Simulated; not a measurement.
With DFT-PBEsol with PAW potentials, SiOs in the cubic phase (P2_13; Si on 4a, Os on 4a) relaxes to a = 4.743 Å. Against the elements it lies at -0.41 eV/atom, with no fitted shifts.

It is gapped at this level: 0.49 eV (indirect). HSE06 on the same cell gives 1.14 eV. Gap from PBEsol with spin–orbit coupling: 0.19 eV. Electrons at the band edge weigh 0.68, 3.3, 3.5 mₑ (principal values). The hole mass is 0.67, 2.2, 4.8 mₑ (principal values).

An equation-of-state fit gives a bulk modulus of 233 GPa.

Measured, for comparison: ΔH_f (eV/atom) -0.41 [room temperature; 298 K; as given in Amanda Wang, Ryan Kingsbury, Matthew McDermott et al., Scientific Reports (2021), doi:10.1038/s41598-021-94550-5] against -0.41. The calculation is for a static lattice.

The first step of the workflow began from a Materials Project structure, measured or hypothetical; the Crystallography Open Database files this formula in space group No. 198, but the cells were not matched. Whether it is the stable phase at ambient conditions was not checked. The PBEsol relaxation kept the symmetry of its start; whether a distortion lowers the energy is not shown. The run is not spin-polarised. The references are the lowest solids computed at this level, not always the standard phases. Scalar-relativistic: spin–orbit coupling is off unless named, which matters more the heavier the elements.

Potentials: the later of the program's two PAW sets.
